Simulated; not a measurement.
**CNS+ (triplet): correlated methods under varied settings**

What do other methods and options give for CNS+ (triplet) at this geometry, and how long do they take?

The runs use an electronic-structure code, Gaussian basis; the settings change from run to run.

15 further runs of the same task are left out: 3 that didn't finish, 12 set aside as unsound or not needed.

## Step 1: What is computed

The geometry is a PBE0/def2-TZVP stationary point (not a proven minimum) of the parent state, kept for this charge and spin.

3 atoms, charge 1, spin multiplicity 3.

Atoms are counted from 1 here; the program's logs count them from 0.

Bond lengths: N1–C2 1.175 Å, C2–S3 1.619 Å. Angles: N1–C2–S3 180.0°.

## Step 2: MP2 on ROHF/6-31G

Input file in.yaml:

```yaml
crystal:
  periodic: [false, false, false]
  atoms:
    - {symbol: N, position_ang: [0.000000, 0.000000, -1.322700]}
    - {symbol: C, position_ang: [0.000000, 0.000000, -0.148100]}
    - {symbol: S, position_ang: [0.000000, 0.000000, 1.470800]}
basis:
  gaussian: {orbitals: 6-31G}
total_charge: 1
magnetization: {spin_polarized: false, initial_magnetization: 2}
correlation: {method: mp2, electrons: outside_noble_gas}
output: {forces: true}
```

Launch:

```console
dft run in.yaml --threads 1 --pin off --events-out ev --progress --plain --max-ram 2393MiB
```

Log:

```text
Functional definition: HF
  name "HF"
  cite "Fock, Z. Phys. 61, 126 (1930) doi:10.1007/BF01340294"
  parent pbe
  exchange = exact_x
  correlation = 0
399 factors; integrals over basis functions are off by at most 1.9e-4 eV
mean field evaluation 1: about -13309.4488 eV, gradient 3.9e1 eV
mean field evaluation 2: about -13309.7796 eV, gradient 3.9e1 eV
mean field evaluation 4: about -13314.9635 eV, gradient 6.6e0 eV
mean field evaluation 8: about -13315.3499 eV, gradient 3.9e-1 eV
mean field evaluation 16: about -13315.3659 eV, gradient 2.6e-6 eV
mean field evaluation 32: about -13312.8615 eV, gradient 2.7e-1 eV
mean field evaluation 64: about -13315.3321 eV, gradient 1.3e0 eV
mean field evaluation 96: about -13312.8341 eV, gradient 1.6e0 eV
mean field -13315.36587020 eV, -489.3306702508 hartree, gradient 2.6e-6 eV, S^2 2.000000; 8 other end points of the search recorded, 0 dependent functions left out
mean field evaluation 128: about -13316.3348 eV, gradient 3.2e-1 eV
mean field evaluation 160: about -13313.1082 eV, gradient 1.5e0 eV
7 core orbitals not correlated: weight in the atoms' cores, before any rotation towards them, 1.000 or more for the frozen orbitals, at most 0.000 for the correlated occupied ones
reference -13315.36587020 eV, -489.3306702508 hartree; 8, 6 occupied and 16, 18 virtual orbitals, 399 factors
second order -6.68402836 eV of doubles, -0.14442500 eV of singles
the calculation of the forces begins
Total energy: -13322.19432356 eV, -489.5816112832 hartree
Atom 0 at     0.000000     0.000000    -1.322700 Å, force     0.000000     0.000000    -5.538045 eV/Å
Atom 1 at     0.000000     0.000000    -0.148100 Å, force    -0.000000    -0.000000     2.853166 eV/Å
Atom 2 at     0.000000     0.000000     1.470800 Å, force    -0.000000    -0.000000     2.684879 eV/Å
Dipole moment:     0.000000    -0.000000     0.610416 e Å
```

Run time: 1.1 s. Hardware: 1 thread of Arm Neoverse V1, shared host.

## Step 3: CASSCF(4,6)/cc-pVDZ

in.yaml: that of step 2 with these lines changed.

```diff
@@ -7,6 +7,7 @@
 basis:
-  gaussian: {orbitals: 6-31G}
+  gaussian: {orbitals: cc-pVDZ, fitting: {mean_field: def2-universal-jkfit}}
 total_charge: 1
 magnetization: {spin_polarized: false, initial_magnetization: 2}
-correlation: {method: mp2, electrons: outside_noble_gas}
+correlation: {active_space: {window: {electrons: 4, orbitals: 6}}}
+accuracy: high
 output: {forces: true}
```

The command is unchanged.

Log, shortened:

```text
Functional definition: HF
  name "HF"
  cite "Fock, Z. Phys. 61, 126 (1930) doi:10.1007/BF01340294"
  parent pbe
[...]
280 factors; integrals over basis functions are off by at most 2.8e-2 eV
[...]
mean field -13318.17498511 eV, -489.4339033195 hartree, gradient 6.7e-9 eV, S^2 2.000000; 9 other end points of the search recorded, 0 dependent functions left out
reference -13318.17498511 eV, -489.4339033195 hartree; 15, 13 occupied and 31, 33 virtual orbitals, 280 factors
state -13319.42504476 eV, -489.4798421644 hartree
[...]
Total energy: -13319.42504476 eV, -489.4798421644 hartree
Atom 0 at     0.000000     0.000000    -1.322700 Å, force    -0.000000    -0.000000    -0.213772 eV/Å
Atom 1 at     0.000000     0.000000    -0.148100 Å, force    -0.000000    -0.000000     0.731953 eV/Å
Atom 2 at     0.000000     0.000000     1.470800 Å, force     0.000000     0.000000    -0.518181 eV/Å
Dipole moment:    -0.000000    -0.000000     0.636558 e Å
```

Wall time 5 s (1 thread of Arm Neoverse V1, shared host).

From the report: 225 determinants; active occupations 1.92, 1.01, 0.99, 0.07, 0.01, 0.00.

## Step 4: HF/cc-pVDZ

Input file in.yaml:

```yaml
crystal:
  periodic: [false, false, false]
  atoms:
    - {symbol: N, position_ang: [0.000000, 0.000000, -1.322700]}
    - {symbol: C, position_ang: [0.000000, 0.000000, -0.148100]}
    - {symbol: S, position_ang: [0.000000, 0.000000, 1.470800]}
basis:
  gaussian: {orbitals: cc-pVDZ}
total_charge: 1
magnetization: {spin_polarized: true, initial_magnetization: 2}
hamiltonian: {xc: hf}
scf: {lower_state_search: off}
output: {forces: true, orbitals: {seedname: orbitals}}
```

Same command.

Log, shortened:

```text
Functional definition: HF
  name "HF"
  cite "Fock, Z. Phys. 61, 126 (1930) doi:10.1007/BF01340294"
  parent pbe
[...]
465 factors; integrals over basis functions are off by at most 8.1e-4 eV
[...]
mean field -13319.26350646 eV, -489.4739057414 hartree, gradient 2.3e-6 eV, S^2 2.395802; 0 other end points of the search recorded, 0 dependent functions left out
[...]
reference -13319.26350646 eV, -489.4739057414 hartree; 15, 13 occupied and 31, 33 virtual orbitals, 465 factors
Total energy: -13319.26350646 eV, -489.4739057414 hartree
Atom 0 at     0.000000     0.000000    -1.322700 Å, force    -0.000000    -0.000000    -3.395216 eV/Å
Atom 1 at     0.000000     0.000000    -0.148100 Å, force    -0.000000     0.000000     4.625734 eV/Å
Atom 2 at     0.000000     0.000000     1.470800 Å, force     0.000000     0.000000    -1.230519 eV/Å
Dipole moment:     0.000000    -0.000000     0.639080 e Å
Checks for a lower state left out: stability, starts, cluster_reference, orbital_swaps, neighbouring_geometries, increment
```

Run time: 0.42 s. Hardware: 1 thread of Arm Neoverse V1, shared host.

From the report: ⟨S²⟩ of the determinant 2.396 (pure triplet: 2.00).

## Step 5: MP2 on UHF/STO-3G

Input file in.yaml:

```yaml
crystal:
  periodic: [false, false, false]
  atoms:
    - {symbol: N, position_ang: [0.000000, 0.000000, -1.322700]}
    - {symbol: C, position_ang: [0.000000, 0.000000, -0.148100]}
    - {symbol: S, position_ang: [0.000000, 0.000000, 1.470800]}
basis:
  gaussian: {orbitals: STO-3G, point_charges: [{charge: -1.00, position_ang: [4.050, 0.363, -0.675]}]}
total_charge: 1
magnetization: {spin_polarized: true, initial_magnetization: 2}
correlation: {method: mp2, electrons: valence}
accuracy: high
```

The command is unchanged.

Log:

```text
Functional definition: HF
  name "HF"
  cite "Fock, Z. Phys. 61, 126 (1930) doi:10.1007/BF01340294"
  parent pbe
  exchange = exact_x
  correlation = 0
326 factors; integrals over basis functions are off by at most 1.7e-8 eV
mean field evaluation 1: about -13169.0703 eV, gradient 2.6e1 eV
mean field evaluation 2: about -13169.0897 eV, gradient 2.6e1 eV
mean field evaluation 4: about -13173.8865 eV, gradient 3.7e0 eV
mean field evaluation 8: about -13174.5112 eV, gradient 1.5e-1 eV
mean field evaluation 16: about -13174.5047 eV, gradient 2.2e-8 eV
mean field evaluation 32: about -13174.5016 eV, gradient 4.0e-1 eV
mean field -13174.50467594 eV, -484.1541168408 hartree, gradient 2.2e-8 eV, S^2 2.424427; 4 other end points of the search recorded, 0 dependent functions left out
7 core orbitals not correlated: weight in the atoms' cores, before any rotation towards them, 1.000 or more for the frozen orbitals, at most 0.000 for the correlated occupied ones
reference -13174.50467594 eV, -484.1541168408 hartree; 8, 6 occupied and 4, 6 virtual orbitals, 326 factors
second order -2.96948902 eV of doubles, -0.00000000 eV of singles
Total energy: -13177.47416497 eV, -484.2632435497 hartree
```

Run time: 0.21 s. Hardware: 1 thread of Arm Neoverse V1, shared host.

From the report: ⟨S²⟩ of the determinant 2.424 (pure triplet: 2.00).

## Step 6: BCCD(T) on ROHF/6-31G*

Input file in.yaml:

```yaml
crystal:
  periodic: [false, false, false]
  atoms:
    - {symbol: N, position_ang: [0.000000, 0.000000, -1.322700]}
    - {symbol: C, position_ang: [0.000000, 0.000000, -0.148100]}
    - {symbol: S, position_ang: [0.000000, 0.000000, 1.470800]}
basis:
  gaussian: {orbitals: "6-31G*"}
total_charge: 1
magnetization: {spin_polarized: false, initial_magnetization: 2}
correlation: {method: bccd_t, electrons: outside_noble_gas}
scf: {omitted_lower_state_checks: [cluster_reference]}
output: {forces: true}
```

The command is unchanged.

Log, shortened:

```text
Functional definition: HF
  name "HF"
  cite "Fock, Z. Phys. 61, 126 (1930) doi:10.1007/BF01340294"
  parent pbe
[...]
450 factors; integrals over basis functions are off by at most 6.9e-4 eV
[...]
mean field -13317.50195974 eV, -489.4091700935 hartree, gradient 4.3e-6 eV, S^2 2.000000; 8 other end points of the search recorded, 0 dependent functions left out
7 core orbitals not correlated: weight in the atoms' cores, before any rotation towards them, 1.000 or more for the frozen orbitals, at most 0.000 for the correlated occupied ones
reference -13317.50195974 eV, -489.4091700935 hartree; 8, 6 occupied and 34, 36 virtual orbitals, 450 factors
second order -10.35225891 eV of doubles, -0.19567751 eV of singles
cycle   1  -10.41064484 eV  change    1.5e-1 eV  update   1.1e-1
[...]
cycle  16  -11.02976662 eV  change   -1.3e-7 eV  update   8.4e-7
perturbative correction -0.54623777 eV, -0.0200738677 hartree
[...]
Total energy: -13329.07796413 eV, -489.8345804083 hartree
Atom 0 at     0.000000     0.000000    -1.322700 Å, force    -0.000000    -0.000000    -3.717808 eV/Å
Atom 1 at     0.000000     0.000000    -0.148100 Å, force     0.000000    -0.000000     3.506162 eV/Å
Atom 2 at     0.000000     0.000000     1.470800 Å, force     0.000000    -0.000000     0.211647 eV/Å
Dipole moment:    -0.000000     0.000000     0.608576 e Å
Checks for a lower state left out: cluster_reference
```

It took 8.5 s on 1 thread of Arm Neoverse V1, shared host.

From the report: correlation -11.5760 eV; largest double amplitude 0.08.

## Step 7: BCCD(T) on UHF/6-31G

Input file in.yaml:

```yaml
crystal:
  periodic: [false, false, false]
  atoms:
    - {symbol: N, position_ang: [0.000000, 0.000000, -1.322700]}
    - {symbol: C, position_ang: [0.000000, 0.000000, -0.148100]}
    - {symbol: S, position_ang: [0.000000, 0.000000, 1.470800]}
basis:
  gaussian: {orbitals: 6-31G}
total_charge: 1
magnetization: {spin_polarized: true, initial_magnetization: 2}
correlation: {method: bccd_t, electrons: outside_noble_gas}
```

The command is unchanged.

Log, shortened:

```text
Functional definition: HF
  name "HF"
  cite "Fock, Z. Phys. 61, 126 (1930) doi:10.1007/BF01340294"
  parent pbe
[...]
399 factors; integrals over basis functions are off by at most 1.9e-4 eV
[...]
mean field -13316.34898933 eV, -489.3667992124 hartree, gradient 3.0e-6 eV, S^2 2.404731; 7 other end points of the search recorded, 0 dependent functions left out
determinant -13316.34898933 eV, -489.3667992124 hartree, with singles and doubles -13322.41928472 eV, -489.5898784533 hartree
determinant -13313.81249266 eV, -489.2735846790 hartree, with singles and doubles -13319.72880385 eV, -489.4910051050 hartree
determinant -13312.89454977 eV, -489.2398509002 hartree, with singles and doubles -13318.61719395 eV, -489.4501541947 hartree
7 core orbitals not correlated: weight in the atoms' cores, before any rotation towards them, 1.000 or more for the frozen orbitals, at most 0.000 for the correlated occupied ones
reference -13316.34898933 eV, -489.3667992124 hartree; 8, 6 occupied and 16, 18 virtual orbitals, 399 factors
second order -5.02331200 eV of doubles, -0.00000000 eV of singles
cycle   1  -6.00441102 eV  change    6.6e-2 eV  update   3.0e-2
[...]
cycle  13  -6.01916775 eV  change    1.1e-6 eV  update   2.5e-6
perturbative correction -0.30344981 eV, -0.0111515748 hartree
Total energy: -13322.67160689 eV, -489.5991511221 hartree
```

Run time: 1.9 s. Hardware: 1 thread of Arm Neoverse V1, shared host.

From the report: ⟨S²⟩ of the determinant 2.405 (pure triplet: 2.00); correlation -6.3226 eV; largest double amplitude 0.09.

## Step 8: HF/def2-SVP

Input file in.yaml:

```yaml
crystal:
  periodic: [false, false, false]
  atoms:
    - {symbol: N, position_ang: [0.000000, 0.000000, -1.322700]}
    - {symbol: C, position_ang: [0.000000, 0.000000, -0.148100]}
    - {symbol: S, position_ang: [0.000000, 0.000000, 1.470800]}
basis:
  gaussian: {orbitals: def2-SVP}
total_charge: 1
magnetization: {spin_polarized: false, initial_magnetization: 2}
hamiltonian: {xc: hf}
accuracy: high
output: {forces: true, orbitals: {seedname: orbitals}}
```

Same command.

Log, shortened:

```text
Functional definition: HF
  name "HF"
  cite "Fock, Z. Phys. 61, 126 (1930) doi:10.1007/BF01340294"
  parent pbe
[...]
879 factors; integrals over basis functions are off by at most 3.8e-9 eV
[...]
mean field -13312.36595374 eV, -489.2204253542 hartree, gradient 1.3e-8 eV, S^2 2.000000; 0 other end points of the search recorded, 0 dependent functions left out
[...]
reference -13312.36595374 eV, -489.2204253542 hartree; 15, 13 occupied and 31, 33 virtual orbitals, 879 factors
Total energy: -13312.36595374 eV, -489.2204253542 hartree
Atom 0 at     0.000000     0.000000    -1.322700 Å, force     0.000000    -0.000000     3.932329 eV/Å
Atom 1 at     0.000000     0.000000    -0.148100 Å, force    -0.000000     0.000000    -5.023952 eV/Å
Atom 2 at     0.000000     0.000000     1.470800 Å, force     0.000000    -0.000000     1.091623 eV/Å
Dipole moment:     0.000000     0.000000     0.734549 e Å
```

It took 0.96 s on 1 thread of Arm Neoverse V1, shared host.

## Step 9: CISDTQ/STO-3G

Input file in.yaml:

```yaml
crystal:
  periodic: [false, false, false]
  atoms:
    - {symbol: N, position_ang: [0.000000, 0.000000, -1.322700]}
    - {symbol: C, position_ang: [0.000000, 0.000000, -0.148100]}
    - {symbol: S, position_ang: [0.000000, 0.000000, 1.470800]}
basis:
  gaussian: {orbitals: STO-3G}
total_charge: 1
magnetization: {spin_polarized: false, initial_magnetization: 2}
correlation: {active_space: {ras: {orbitals: [6, 2, 4], electrons: 14, max_holes: 4, max_particles: 4}, fixed_orbitals: true}}
output: {forces: true}
```

Same command.

Log, shortened:

```text
Functional definition: HF
  name "HF"
  cite "Fock, Z. Phys. 61, 126 (1930) doi:10.1007/BF01340294"
  parent pbe
[...]
229 factors; integrals over basis functions are off by at most 3.0e-5 eV
[...]
mean field -13170.26288634 eV, -483.9982339481 hartree, gradient 2.4e-6 eV, S^2 2.000000; 3 other end points of the search recorded, 0 dependent functions left out
reference -13170.26288634 eV, -483.9982339481 hartree; 15, 13 occupied and 4, 6 virtual orbitals, 229 factors
state -13175.57168450 eV, -484.1933286820 hartree
[...]
Total energy: -13175.57168450 eV, -484.1933286820 hartree
Atom 0 at     0.000000     0.000000    -1.322700 Å, force    -0.000000    -0.000000    -9.249697 eV/Å
Atom 1 at     0.000000     0.000000    -0.148100 Å, force     0.000000     0.000000     6.205840 eV/Å
Atom 2 at     0.000000     0.000000     1.470800 Å, force     0.000000     0.000000     3.043857 eV/Å
Dipole moment:     0.000000    -0.000000     0.657145 e Å
```

Run time: 2.4 s. Hardware: 1 thread of Arm Neoverse V1, shared host.

From the report: 42,500 determinants.

## Step 10: BCCD/cc-pVDZ

Input file in.yaml:

```yaml
crystal:
  periodic: [false, false, false]
  atoms:
    - {symbol: N, position_ang: [0.000000, 0.000000, -1.322700]}
    - {symbol: C, position_ang: [0.000000, 0.000000, -0.148100]}
    - {symbol: S, position_ang: [0.000000, 0.000000, 1.470800]}
basis:
  gaussian: {orbitals: cc-pVDZ}
total_charge: 1
magnetization: {spin_polarized: false, initial_magnetization: 2}
hamiltonian: {xc: {name: PBE0}}
correlation: {method: bccd, electrons: outside_noble_gas}
```

Same command.

Log, shortened:

```text
Functional definition: PBE0
  name "PBE0"
  cite "Adamo & Barone, J. Chem. Phys. 110, 6158 (1999) doi:10.1063/1.478522"
  cite "Perdew, Burke & Ernzerhof, Phys. Rev. Lett. 77, 3865 (1996) doi:10.1103/PhysRevLett.77.3865"
  parent pbe
[...]
465 factors; integrals over basis functions are off by at most 8.1e-4 eV
[...]
mean field -13343.09537574 eV, -490.3497107837 hartree, gradient 7.3e-7 eV, S^2 2.000000; 1 other end points of the search recorded, 0 dependent functions left out
[...]
7 core orbitals not correlated: weight in the atoms' cores, before any rotation towards them, 1.000 or more for the frozen orbitals, at most 0.000 for the correlated occupied ones
reference -13317.68796557 eV, -489.4160056815 hartree; 8, 6 occupied and 31, 33 virtual orbitals, 465 factors
second order -11.04537806 eV of doubles, -0.59825149 eV of singles
cycle   1  -10.82718932 eV  change    8.3e-1 eV  update   1.3e-1
[...]
cycle  15  -11.46714840 eV  change    3.5e-6 eV  update   2.2e-6
Total energy: -13329.15511397 eV, -489.8374156126 hartree
```

Run time: 4 s. Hardware: 1 thread of Arm Neoverse V1, shared host.

From the report: correlation -11.4671 eV; largest double amplitude 0.08.

## Step 11: All runs side by side

Where basis and cores are those of an earlier UCCSDT(Q)/cc-pVDZ run (-13329.8386 eV), and the state is the same kind, the miss against it is given.

```tsv
level	correlated	functions	energy (eV)	from UCCSDT(Q) (meV)	time
MP2 on ROHF/6-31G	outside noble gas	31	-13322.1943		1.1 s
CASSCF(4,6)/cc-pVDZ		46	-13319.4250	10413.6	5 s
HF/cc-pVDZ		46	-13319.2635	10575.1	0.42 s
MP2 on UHF/STO-3G (beside a point charge)	valence	19	-13177.4742		0.21 s
BCCD(T) on ROHF/6-31G*	outside noble gas	49	-13329.0780		8.5 s
BCCD(T) on UHF/6-31G	outside noble gas	31	-13322.6716		1.9 s
HF/def2-SVP		46	-13312.3660		0.96 s
CISDTQ/STO-3G	valence	19	-13175.5717		2.4 s
BCCD/cc-pVDZ (on PBE0 orbitals)	outside noble gas	46	-13329.1551	683.5	4 s
```

## Step 12: What came out

| quantity | value |
| --- | --- |
| runs | 9 |
| quickest | MP2 on UHF/STO-3G (beside a point charge), 0.21 s |
| slowest | BCCD(T) on ROHF/6-31G*, 8.5 s |

In words: Total energies in different bases, with other cores or another treatment of relativity can't be set against each other. BCCD(T) on ROHF/6-31G* took 41 times as long as MP2 on UHF/STO-3G (beside a point charge); the jobs differ in more than the method. Hartree-Fock, CASSCF and CASCI lack dynamic correlation by design. Cores frozen from Kohn-Sham orbitals shift the total energy.
